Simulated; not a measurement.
# H3S+ (triplet): B3LYP, CAM-B3LYP, wB97M-V over a scan of the scale of all distances, 6-31G, part 2 of 3

Gaussian basis; 6-31G, all electrons in the functionals. Earlier steps stand in the parts before.

## Step 15: CAM-B3LYP, 1.766

in.yaml

```yaml
crystal:
  periodic: [false, false, false]
  atoms:
    - {symbol: S, position_ang: [0.000000, -0.069058, 0.000000]}
    - {symbol: H, position_ang: [0.000000, 2.328252, 0.000000]}
    - {symbol: H, position_ang: [0.000000, -0.065683, 2.684544]}
    - {symbol: H, position_ang: [0.000000, -0.065683, -2.684544]}
basis:
  gaussian: {orbitals: 6-31G}
total_charge: 1
magnetization: {spin_polarized: true, initial_magnetization: 2}
hamiltonian: {xc: {name: CAM-B3LYP}}
```

Launch:

```bash
dft run in.yaml --threads 1 --pin off --events-out ev --progress --plain --max-ram 2393MiB
```

What it wrote, shortened:

```text
Functional definition: CAM-B3LYP
  name "CAM-B3LYP"
  cite "Yanai, Tew & Handy, Chem. Phys. Lett. 393, 51 (2004) doi:10.1016/j.cplett.2004.06.011"
  cite "Iikura, Tsuneda, Yanai & Hirao, J. Chem. Phys. 115, 3540 (2001) doi:10.1063/1.1383587"
  cite "Becke, Phys. Rev. A 38, 3098 (1988) doi:10.1103/PhysRevA.38.3098"
  cite "Lee, Yang & Parr, Phys. Rev. B 37, 785 (1988) doi:10.1103/PhysRevB.37.785"
[...]
236 factors; integrals over basis functions are off by at most 1.9e-4 eV
109 factors; integrals over basis functions are off by at most 2.9e-5 eV
[...]
mean field -10864.33681576 eV, -399.2570138673 hartree, gradient 1.8e-5 eV, S^2 2.856140; 12 other end points of the search recorded, 0 dependent functions left out
reference -10864.33692317 eV, -399.2570178143 hartree; 10, 8 occupied and 9, 11 virtual orbitals, 236 factors
Total energy: -10864.33692317 eV, -399.2570178143 hartree
```

Wall time 2.6 s (1 thread of AMD EPYC 7B13, shared host).

From the report: ⟨S²⟩ of the determinant 2.856 (pure triplet: 2.00). The determinant of CAM-B3LYP (⟨S²⟩ 2.86) is far from a pure spin state, so its energy mixes those of several spin states; that is harmless only where they are near-degenerate.

From 1.000: +4.506 eV.

## Step 16: CAM-B3LYP, 2.006

in.yaml

```yaml
crystal:
  periodic: [false, false, false]
  atoms:
    - {symbol: S, position_ang: [0.000000, -0.078442, 0.000000]}
    - {symbol: H, position_ang: [0.000000, 2.644662, 0.000000]}
    - {symbol: H, position_ang: [0.000000, -0.074609, 3.049375]}
    - {symbol: H, position_ang: [0.000000, -0.074609, -3.049375]}
basis:
  gaussian: {orbitals: 6-31G}
total_charge: 1
magnetization: {spin_polarized: true, initial_magnetization: 2}
hamiltonian: {xc: {name: CAM-B3LYP}}
```

Same command.

What it wrote, shortened:

```text
Functional definition: CAM-B3LYP
  name "CAM-B3LYP"
  cite "Yanai, Tew & Handy, Chem. Phys. Lett. 393, 51 (2004) doi:10.1016/j.cplett.2004.06.011"
  cite "Iikura, Tsuneda, Yanai & Hirao, J. Chem. Phys. 115, 3540 (2001) doi:10.1063/1.1383587"
  cite "Becke, Phys. Rev. A 38, 3098 (1988) doi:10.1103/PhysRevA.38.3098"
  cite "Lee, Yang & Parr, Phys. Rev. B 37, 785 (1988) doi:10.1103/PhysRevB.37.785"
[...]
238 factors; integrals over basis functions are off by at most 2.3e-4 eV
109 factors; integrals over basis functions are off by at most 2.1e-5 eV
[...]
mean field -10863.79121482 eV, -399.2369634025 hartree, gradient 1.5e-5 eV, S^2 3.504211; 13 other end points of the search recorded, 0 dependent functions left out
reference -10863.79133960 eV, -399.2369679879 hartree; 10, 8 occupied and 9, 11 virtual orbitals, 238 factors
Total energy: -10863.79133960 eV, -399.2369679879 hartree
```

Run time: 3.4 s. Hardware: 1 thread of AMD EPYC 7B13, shared host.

From the report: ⟨S²⟩ of the determinant 3.504 (pure triplet: 2.00). The determinant of CAM-B3LYP (⟨S²⟩ 3.50) is far from a pure spin state, so its energy mixes those of several spin states; that is harmless only where they are near-degenerate.

From 1.000: +5.052 eV.

## Step 17: CAM-B3LYP, 2.364

in.yaml

```yaml
crystal:
  periodic: [false, false, false]
  atoms:
    - {symbol: S, position_ang: [0.000000, -0.092442, 0.000000]}
    - {symbol: H, position_ang: [0.000000, 3.116641, 0.000000]}
    - {symbol: H, position_ang: [0.000000, -0.087924, 3.593580]}
    - {symbol: H, position_ang: [0.000000, -0.087924, -3.593580]}
basis:
  gaussian: {orbitals: 6-31G}
total_charge: 1
magnetization: {spin_polarized: true, initial_magnetization: 2}
hamiltonian: {xc: {name: CAM-B3LYP}}
```

Launched as before.

What it wrote, shortened:

```text
Functional definition: CAM-B3LYP
  name "CAM-B3LYP"
  cite "Yanai, Tew & Handy, Chem. Phys. Lett. 393, 51 (2004) doi:10.1016/j.cplett.2004.06.011"
  cite "Iikura, Tsuneda, Yanai & Hirao, J. Chem. Phys. 115, 3540 (2001) doi:10.1063/1.1383587"
  cite "Becke, Phys. Rev. A 38, 3098 (1988) doi:10.1103/PhysRevA.38.3098"
  cite "Lee, Yang & Parr, Phys. Rev. B 37, 785 (1988) doi:10.1103/PhysRevB.37.785"
[...]
239 factors; integrals over basis functions are off by at most 2.4e-4 eV
109 factors; integrals over basis functions are off by at most 3.1e-5 eV
[...]
mean field -10863.34149627 eV, -399.2204365505 hartree, gradient 8.8e-6 eV, S^2 3.709340; 9 other end points of the search recorded, 0 dependent functions left out
reference -10863.34164615 eV, -399.2204420587 hartree; 10, 8 occupied and 9, 11 virtual orbitals, 239 factors
Total energy: -10863.34164615 eV, -399.2204420587 hartree
```

Run time: 1.7 s. Hardware: 1 thread of AMD EPYC 7B13, shared host.

From the report: ⟨S²⟩ of the determinant 3.709 (pure triplet: 2.00). The determinant of CAM-B3LYP (⟨S²⟩ 3.71) is far from a pure spin state, so its energy mixes those of several spin states; that is harmless only where they are near-degenerate.

From 1.000: +5.501 eV.

## Step 18: wB97M-V, 0.870

in.yaml

```yaml
crystal:
  periodic: [false, false, false]
  atoms:
    - {symbol: S, position_ang: [0.000000, -0.034020, 0.000000]}
    - {symbol: H, position_ang: [0.000000, 1.146987, 0.000000]}
    - {symbol: H, position_ang: [0.000000, -0.032358, 1.322510]}
    - {symbol: H, position_ang: [0.000000, -0.032358, -1.322510]}
basis:
  gaussian: {orbitals: 6-31G}
total_charge: 1
magnetization: {spin_polarized: true, initial_magnetization: 2}
hamiltonian: {xc: {name: wB97M-V}}
output: {orbitals: {seedname: orbitals}}
```

Launched as before.

What it wrote, shortened:

```text
Functional definition: wB97M-V
  name "wB97M-V"
  cite "Mardirossian & Head-Gordon, J. Chem. Phys. 144, 214110 (2016) doi:10.1063/1.4952647"
  cite "Becke, J. Chem. Phys. 107, 8554 (1997) doi:10.1063/1.475007"
  cite "Vydrov & Van Voorhis, J. Chem. Phys. 133, 244103 (2010) doi:10.1063/1.3521275"
  # Of w^i u^j: cxij and so on, Table III.
[...]
  gx(w, u) = 1 - cx + cx01*u + cx10*w
[...]
236 factors; integrals over basis functions are off by at most 2.5e-4 eV
86 factors; integrals over basis functions are off by at most 3.3e-6 eV
[...]
mean field -10865.72488282 eV, -399.3080243908 hartree, gradient 3.1e-5 eV, S^2 2.004079; 0 other end points of the search recorded, 0 dependent functions left out
reference -10865.72490547 eV, -399.3080252233 hartree; 10, 8 occupied and 9, 11 virtual orbitals, 236 factors
Total energy: -10865.72490547 eV, -399.3080252233 hartree
```

Run time: 1.7 s. Hardware: 1 thread of AMD EPYC 7B13, shared host.

From the report: ⟨S²⟩ of the determinant 2.004 (pure triplet: 2.00).

## Step 19: wB97M-V, 1.000

in.yaml

```yaml
crystal:
  periodic: [false, false, false]
  atoms:
    - {symbol: S, position_ang: [0.000000, -0.039104, 0.000000]}
    - {symbol: H, position_ang: [0.000000, 1.318376, 0.000000]}
    - {symbol: H, position_ang: [0.000000, -0.037193, 1.520127]}
    - {symbol: H, position_ang: [0.000000, -0.037193, -1.520127]}
basis:
  gaussian: {orbitals: 6-31G}
total_charge: 1
magnetization: {spin_polarized: true, initial_magnetization: 2}
hamiltonian: {xc: {name: wB97M-V}}
output: {forces: true, orbitals: {seedname: orbitals}}
```

The command is unchanged.

What it wrote:

```text
Functional definition: wB97M-V
  name "wB97M-V"
  cite "Mardirossian & Head-Gordon, J. Chem. Phys. 144, 214110 (2016) doi:10.1063/1.4952647"
  cite "Becke, J. Chem. Phys. 107, 8554 (1997) doi:10.1063/1.475007"
  cite "Vydrov & Van Voorhis, J. Chem. Phys. 133, 244103 (2010) doi:10.1063/1.3521275"
  # Of w^i u^j: cxij and so on, Table III.
  parameter omega = 0.3/bohr
  parameter cx = 0.15
  parameter cx01 = 1.007
  parameter cx10 = 0.259
  parameter css00 = 0.443
  parameter css04 = -1.437
  parameter css10 = -4.535
  parameter css20 = -3.390
  parameter css43 = 4.278
  parameter cos00 = 1.000
  parameter cos10 = 1.358
  parameter cos20 = 2.924
  parameter cos21 = -8.812
  parameter cos60 = -1.390
  parameter cos61 = 9.142
  parameter b = 6.0
  parameter c = 0.01
  gx(w, u) = 1 - cx + cx01*u + cx10*w
  gss(w, u) = css00 + css04*u^4 + css10*w + css20*w^2 + css43*w^4*u^3
  gos(w, u) = cos00 + cos10*w + (cos20 + cos21*u)*w^2 + (cos60 + cos61*u)*w^6
  exchange = spin_sum(e_x_unif_sr(omega)*gx(b97_w, b97_u_x)) + cx*exact_x_sr(omega) + exact_x_lr(omega)
  correlation = spin_sum(e_c_pw_mod_same_spin*gss(b97_w, b97_u_same))
      + integral(e_c_pw_mod_opposite_spin*gos(b97_w_opposite, b97_u_opposite)) + vv10(b, c)
236 factors; integrals over basis functions are off by at most 3.1e-4 eV
86 factors; integrals over basis functions are off by at most 2.6e-6 eV
mean field evaluation 1: about -10867.1699 eV, gradient 6.6e0 eV
mean field evaluation 2: about -10867.4797 eV, gradient 2.5e0 eV
mean field evaluation 4: about -10867.5200 eV, gradient 5.0e-1 eV
mean field evaluation 8: about -10867.5679 eV, gradient 2.3e-2 eV
mean field evaluation 16: about -10867.5679 eV, gradient 4.5e-5 eV
mean field -10867.56792606 eV, -399.3757549806 hartree, gradient 4.5e-5 eV, S^2 2.009819; 0 other end points of the search recorded, 0 dependent functions left out
the calculation of the forces begins
reference -10867.56794960 eV, -399.3757558455 hartree; 10, 8 occupied and 9, 11 virtual orbitals, 236 factors
Total energy: -10867.56794960 eV, -399.3757558455 hartree
Atom 0 at     0.000000    -0.039104     0.000000 Å, force     0.000000    -0.325159     0.000000 eV/Å
Atom 1 at     0.000000     1.318376     0.000000 Å, force     0.000000     0.691486    -0.000000 eV/Å
Atom 2 at     0.000000    -0.037193     1.520127 Å, force    -0.000000    -0.183164     1.188759 eV/Å
Atom 3 at     0.000000    -0.037193    -1.520127 Å, force     0.000000    -0.183164    -1.188759 eV/Å
Dipole moment:    -0.000000     0.317360    -0.000000 e Å
```

It took 1.8 s on 1 thread of AMD EPYC 7B13, shared host.

From the report: ⟨S²⟩ of the determinant 2.010 (pure triplet: 2.00).

## Step 20: wB97M-V, 1.107

in.yaml

```yaml
crystal:
  periodic: [false, false, false]
  atoms:
    - {symbol: S, position_ang: [0.000000, -0.043288, 0.000000]}
    - {symbol: H, position_ang: [0.000000, 1.459442, 0.000000]}
    - {symbol: H, position_ang: [0.000000, -0.041173, 1.682781]}
    - {symbol: H, position_ang: [0.000000, -0.041173, -1.682781]}
basis:
  gaussian: {orbitals: 6-31G}
total_charge: 1
magnetization: {spin_polarized: true, initial_magnetization: 2}
hamiltonian: {xc: {name: wB97M-V}}
output: {forces: true, orbitals: {seedname: orbitals}}
```

The command is unchanged.

What it wrote:

```text
Functional definition: wB97M-V
  name "wB97M-V"
  cite "Mardirossian & Head-Gordon, J. Chem. Phys. 144, 214110 (2016) doi:10.1063/1.4952647"
  cite "Becke, J. Chem. Phys. 107, 8554 (1997) doi:10.1063/1.475007"
  cite "Vydrov & Van Voorhis, J. Chem. Phys. 133, 244103 (2010) doi:10.1063/1.3521275"
  # Of w^i u^j: cxij and so on, Table III.
  parameter omega = 0.3/bohr
  parameter cx = 0.15
  parameter cx01 = 1.007
  parameter cx10 = 0.259
  parameter css00 = 0.443
  parameter css04 = -1.437
  parameter css10 = -4.535
  parameter css20 = -3.390
  parameter css43 = 4.278
  parameter cos00 = 1.000
  parameter cos10 = 1.358
  parameter cos20 = 2.924
  parameter cos21 = -8.812
  parameter cos60 = -1.390
  parameter cos61 = 9.142
  parameter b = 6.0
  parameter c = 0.01
  gx(w, u) = 1 - cx + cx01*u + cx10*w
  gss(w, u) = css00 + css04*u^4 + css10*w + css20*w^2 + css43*w^4*u^3
  gos(w, u) = cos00 + cos10*w + (cos20 + cos21*u)*w^2 + (cos60 + cos61*u)*w^6
  exchange = spin_sum(e_x_unif_sr(omega)*gx(b97_w, b97_u_x)) + cx*exact_x_sr(omega) + exact_x_lr(omega)
  correlation = spin_sum(e_c_pw_mod_same_spin*gss(b97_w, b97_u_same))
      + integral(e_c_pw_mod_opposite_spin*gos(b97_w_opposite, b97_u_opposite)) + vv10(b, c)
236 factors; integrals over basis functions are off by at most 3.5e-4 eV
86 factors; integrals over basis functions are off by at most 3.6e-6 eV
mean field evaluation 1: about -10867.0176 eV, gradient 7.6e0 eV
mean field evaluation 2: about -10867.4395 eV, gradient 3.7e0 eV
mean field evaluation 4: about -10867.5356 eV, gradient 6.7e-1 eV
mean field evaluation 8: about -10867.5743 eV, gradient 3.2e-2 eV
mean field evaluation 16: about -10867.5744 eV, gradient 1.7e-5 eV
mean field -10867.57437529 eV, -399.3759919853 hartree, gradient 1.7e-5 eV, S^2 2.019704; 0 other end points of the search recorded, 0 dependent functions left out
the calculation of the forces begins
reference -10867.57439946 eV, -399.3759928736 hartree; 10, 8 occupied and 9, 11 virtual orbitals, 236 factors
Total energy: -10867.57439946 eV, -399.3759928736 hartree
Atom 0 at     0.000000    -0.043288     0.000000 Å, force    -0.000000     2.135770    -0.000000 eV/Å
Atom 1 at     0.000000     1.459442     0.000000 Å, force    -0.000000    -1.873091     0.000000 eV/Å
Atom 2 at     0.000000    -0.041173     1.682781 Å, force    -0.000000    -0.131339    -0.285755 eV/Å
Atom 3 at     0.000000    -0.041173    -1.682781 Å, force    -0.000000    -0.131339     0.285755 eV/Å
Dipole moment:     0.000000     0.346803     0.000000 e Å
```

It took 1.8 s on 1 thread of AMD EPYC 7B13, shared host.

From the report: ⟨S²⟩ of the determinant 2.020 (pure triplet: 2.00).

From 1.000: -0.006 eV.

## Step 21: wB97M-V, 1.278

in.yaml

```yaml
crystal:
  periodic: [false, false, false]
  atoms:
    - {symbol: S, position_ang: [0.000000, -0.049975, 0.000000]}
    - {symbol: H, position_ang: [0.000000, 1.684885, 0.000000]}
    - {symbol: H, position_ang: [0.000000, -0.047533, 1.942722]}
    - {symbol: H, position_ang: [0.000000, -0.047533, -1.942722]}
basis:
  gaussian: {orbitals: 6-31G}
total_charge: 1
magnetization: {spin_polarized: true, initial_magnetization: 2}
hamiltonian: {xc: {name: wB97M-V}}
output: {orbitals: {seedname: orbitals}}
```

Launched as before.

What it wrote:

```text
Functional definition: wB97M-V
  name "wB97M-V"
  cite "Mardirossian & Head-Gordon, J. Chem. Phys. 144, 214110 (2016) doi:10.1063/1.4952647"
  cite "Becke, J. Chem. Phys. 107, 8554 (1997) doi:10.1063/1.475007"
  cite "Vydrov & Van Voorhis, J. Chem. Phys. 133, 244103 (2010) doi:10.1063/1.3521275"
  # Of w^i u^j: cxij and so on, Table III.
  parameter omega = 0.3/bohr
  parameter cx = 0.15
  parameter cx01 = 1.007
  parameter cx10 = 0.259
  parameter css00 = 0.443
  parameter css04 = -1.437
  parameter css10 = -4.535
  parameter css20 = -3.390
  parameter css43 = 4.278
  parameter cos00 = 1.000
  parameter cos10 = 1.358
  parameter cos20 = 2.924
  parameter cos21 = -8.812
  parameter cos60 = -1.390
  parameter cos61 = 9.142
  parameter b = 6.0
  parameter c = 0.01
  gx(w, u) = 1 - cx + cx01*u + cx10*w
  gss(w, u) = css00 + css04*u^4 + css10*w + css20*w^2 + css43*w^4*u^3
  gos(w, u) = cos00 + cos10*w + (cos20 + cos21*u)*w^2 + (cos60 + cos61*u)*w^6
  exchange = spin_sum(e_x_unif_sr(omega)*gx(b97_w, b97_u_x)) + cx*exact_x_sr(omega) + exact_x_lr(omega)
  correlation = spin_sum(e_c_pw_mod_same_spin*gss(b97_w, b97_u_same))
      + integral(e_c_pw_mod_opposite_spin*gos(b97_w_opposite, b97_u_opposite)) + vv10(b, c)
236 factors; integrals over basis functions are off by at most 3.8e-4 eV
86 factors; integrals over basis functions are off by at most 3.5e-6 eV
mean field evaluation 1: about -10865.4206 eV, gradient 1.0e1 eV
mean field evaluation 2: about -10866.0896 eV, gradient 7.1e0 eV
mean field evaluation 4: about -10866.4911 eV, gradient 2.8e-1 eV
mean field evaluation 8: about -10866.5112 eV, gradient 2.1e-2 eV
mean field evaluation 16: about -10866.5112 eV, gradient 1.3e-4 eV
mean field -10866.51118176 eV, -399.3369203438 hartree, gradient 1.8e-5 eV, S^2 2.055240; 0 other end points of the search recorded, 0 dependent functions left out
reference -10866.51120687 eV, -399.3369212666 hartree; 10, 8 occupied and 9, 11 virtual orbitals, 236 factors
Total energy: -10866.51120687 eV, -399.3369212666 hartree
```

Run time: 1.9 s. Hardware: 1 thread of AMD EPYC 7B13, shared host.

From the report: ⟨S²⟩ of the determinant 2.055 (pure triplet: 2.00).

From 1.000: +1.057 eV.

## Step 22: wB97M-V, 1.485

in.yaml

```yaml
crystal:
  periodic: [false, false, false]
  atoms:
    - {symbol: S, position_ang: [0.000000, -0.058069, 0.000000]}
    - {symbol: H, position_ang: [0.000000, 1.957788, 0.000000]}
    - {symbol: H, position_ang: [0.000000, -0.055232, 2.257389]}
    - {symbol: H, position_ang: [0.000000, -0.055232, -2.257389]}
basis:
  gaussian: {orbitals: 6-31G}
total_charge: 1
magnetization: {spin_polarized: true, initial_magnetization: 2}
hamiltonian: {xc: {name: wB97M-V}}
output: {forces: true, orbitals: {seedname: orbitals}}
```

Same command.

What it wrote:

```text
Functional definition: wB97M-V
  name "wB97M-V"
  cite "Mardirossian & Head-Gordon, J. Chem. Phys. 144, 214110 (2016) doi:10.1063/1.4952647"
  cite "Becke, J. Chem. Phys. 107, 8554 (1997) doi:10.1063/1.475007"
  cite "Vydrov & Van Voorhis, J. Chem. Phys. 133, 244103 (2010) doi:10.1063/1.3521275"
  # Of w^i u^j: cxij and so on, Table III.
  parameter omega = 0.3/bohr
  parameter cx = 0.15
  parameter cx01 = 1.007
  parameter cx10 = 0.259
  parameter css00 = 0.443
  parameter css04 = -1.437
  parameter css10 = -4.535
  parameter css20 = -3.390
  parameter css43 = 4.278
  parameter cos00 = 1.000
  parameter cos10 = 1.358
  parameter cos20 = 2.924
  parameter cos21 = -8.812
  parameter cos60 = -1.390
  parameter cos61 = 9.142
  parameter b = 6.0
  parameter c = 0.01
  gx(w, u) = 1 - cx + cx01*u + cx10*w
  gss(w, u) = css00 + css04*u^4 + css10*w + css20*w^2 + css43*w^4*u^3
  gos(w, u) = cos00 + cos10*w + (cos20 + cos21*u)*w^2 + (cos60 + cos61*u)*w^6
  exchange = spin_sum(e_x_unif_sr(omega)*gx(b97_w, b97_u_x)) + cx*exact_x_sr(omega) + exact_x_lr(omega)
  correlation = spin_sum(e_c_pw_mod_same_spin*gss(b97_w, b97_u_same))
      + integral(e_c_pw_mod_opposite_spin*gos(b97_w_opposite, b97_u_opposite)) + vv10(b, c)
236 factors; integrals over basis functions are off by at most 2.4e-4 eV
86 factors; integrals over basis functions are off by at most 7.5e-6 eV
mean field evaluation 1: about -10862.3241 eV, gradient 1.4e1 eV
mean field evaluation 2: about -10863.0060 eV, gradient 1.5e1 eV
mean field evaluation 4: about -10864.7319 eV, gradient 7.4e-1 eV
mean field evaluation 8: about -10864.7745 eV, gradient 1.0e-1 eV
mean field evaluation 16: about -10864.7767 eV, gradient 1.5e-3 eV
mean field evaluation 32: about -10864.0596 eV, gradient 1.9e0 eV
mean field -10864.77671381 eV, -399.2731798224 hartree, gradient 4.9e-5 eV, S^2 2.172491; 3 other end points of the search recorded, 0 dependent functions left out
the calculation of the forces begins
reference -10864.77673994 eV, -399.2731807826 hartree; 10, 8 occupied and 9, 11 virtual orbitals, 236 factors
Total energy: -10864.77673994 eV, -399.2731807826 hartree
Atom 0 at     0.000000    -0.058069     0.000000 Å, force    -0.000000     3.378661     0.000000 eV/Å
Atom 1 at     0.000000     1.957788     0.000000 Å, force     0.000000    -3.290302    -0.000000 eV/Å
Atom 2 at     0.000000    -0.055232     2.257389 Å, force     0.000000    -0.044180    -1.240712 eV/Å
Atom 3 at     0.000000    -0.055232    -2.257389 Å, force    -0.000000    -0.044180     1.240712 eV/Å
Dipole moment:     0.000000     0.465409    -0.000000 e Å
```

Wall time 2.9 s (1 thread of AMD EPYC 7B13, shared host).

From the report: ⟨S²⟩ of the determinant 2.172 (pure triplet: 2.00).

From 1.000: +2.791 eV.

## Step 23: wB97M-V, 1.766

in.yaml

```yaml
crystal:
  periodic: [false, false, false]
  atoms:
    - {symbol: S, position_ang: [0.000000, -0.069058, 0.000000]}
    - {symbol: H, position_ang: [0.000000, 2.328252, 0.000000]}
    - {symbol: H, position_ang: [0.000000, -0.065683, 2.684544]}
    - {symbol: H, position_ang: [0.000000, -0.065683, -2.684544]}
basis:
  gaussian: {orbitals: 6-31G}
total_charge: 1
magnetization: {spin_polarized: true, initial_magnetization: 2}
hamiltonian: {xc: {name: wB97M-V}}
output: {orbitals: {seedname: orbitals}}
```

The command is unchanged.

What it wrote:

```text
Functional definition: wB97M-V
  name "wB97M-V"
  cite "Mardirossian & Head-Gordon, J. Chem. Phys. 144, 214110 (2016) doi:10.1063/1.4952647"
  cite "Becke, J. Chem. Phys. 107, 8554 (1997) doi:10.1063/1.475007"
  cite "Vydrov & Van Voorhis, J. Chem. Phys. 133, 244103 (2010) doi:10.1063/1.3521275"
  # Of w^i u^j: cxij and so on, Table III.
  parameter omega = 0.3/bohr
  parameter cx = 0.15
  parameter cx01 = 1.007
  parameter cx10 = 0.259
  parameter css00 = 0.443
  parameter css04 = -1.437
  parameter css10 = -4.535
  parameter css20 = -3.390
  parameter css43 = 4.278
  parameter cos00 = 1.000
  parameter cos10 = 1.358
  parameter cos20 = 2.924
  parameter cos21 = -8.812
  parameter cos60 = -1.390
  parameter cos61 = 9.142
  parameter b = 6.0
  parameter c = 0.01
  gx(w, u) = 1 - cx + cx01*u + cx10*w
  gss(w, u) = css00 + css04*u^4 + css10*w + css20*w^2 + css43*w^4*u^3
  gos(w, u) = cos00 + cos10*w + (cos20 + cos21*u)*w^2 + (cos60 + cos61*u)*w^6
  exchange = spin_sum(e_x_unif_sr(omega)*gx(b97_w, b97_u_x)) + cx*exact_x_sr(omega) + exact_x_lr(omega)
  correlation = spin_sum(e_c_pw_mod_same_spin*gss(b97_w, b97_u_same))
      + integral(e_c_pw_mod_opposite_spin*gos(b97_w_opposite, b97_u_opposite)) + vv10(b, c)
236 factors; integrals over basis functions are off by at most 1.9e-4 eV
86 factors; integrals over basis functions are off by at most 1.9e-5 eV
mean field evaluation 1: about -10857.1082 eV, gradient 2.0e1 eV
mean field evaluation 2: about -10853.7425 eV, gradient 3.1e1 eV
mean field evaluation 4: about -10862.5345 eV, gradient 1.9e0 eV
mean field evaluation 8: about -10862.7144 eV, gradient 3.8e-1 eV
mean field evaluation 16: about -10862.9170 eV, gradient 1.9e-1 eV
mean field evaluation 32: about -10862.8832 eV, gradient 5.1e-1 eV
mean field evaluation 64: about -10862.9418 eV, gradient 1.8e-5 eV
mean field evaluation 96: about -10861.3912 eV, gradient 9.4e0 eV
mean field evaluation 128: about -10855.6887 eV, gradient 1.4e1 eV
mean field -10862.94178774 eV, -399.2057475331 hartree, gradient 1.8e-5 eV, S^2 3.174058; 10 other end points of the search recorded, 0 dependent functions left out
reference -10862.94181624 eV, -399.2057485803 hartree; 10, 8 occupied and 9, 11 virtual orbitals, 236 factors
Total energy: -10862.94181624 eV, -399.2057485803 hartree
```

Wall time 11 s (1 thread of AMD EPYC 7B13, shared host).

From the report: ⟨S²⟩ of the determinant 3.174 (pure triplet: 2.00). The determinant of wB97M-V (⟨S²⟩ 3.17) is far from a pure spin state, so its energy mixes those of several spin states; that is harmless only where they are near-degenerate.

From 1.000: +4.626 eV.

[end of part 2 of 3]
